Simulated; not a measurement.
Task: CeO₂ (fluorite, Fm-3m) is relaxed with the unnamed program at the r²SCAN level (PAW). What lattice parameters of the conventional cell result?

Result: a = 5.438 Å.

Task: Is it a metal or does it have a gap at this level?

Result: A gap of 2.16 eV, indirect.

Measured, for comparison: a (Å) 5.391 [0 K or low temperature; 0 K; as given in arXiv:2411.06536] against 5.438. The calculation is for a static lattice.

The r²SCAN relaxation kept the symmetry of its start. No spin polarisation was allowed. The 4f shell is in the valence. No Hubbard U is applied. Spin–orbit coupling is left out wherever it is not named.

Potentials: the earlier of the program's two PAW sets. The files were generated under PBE; for other functionals the program regenerates the frozen cores, and for LDA and PBEsol the local potential too.
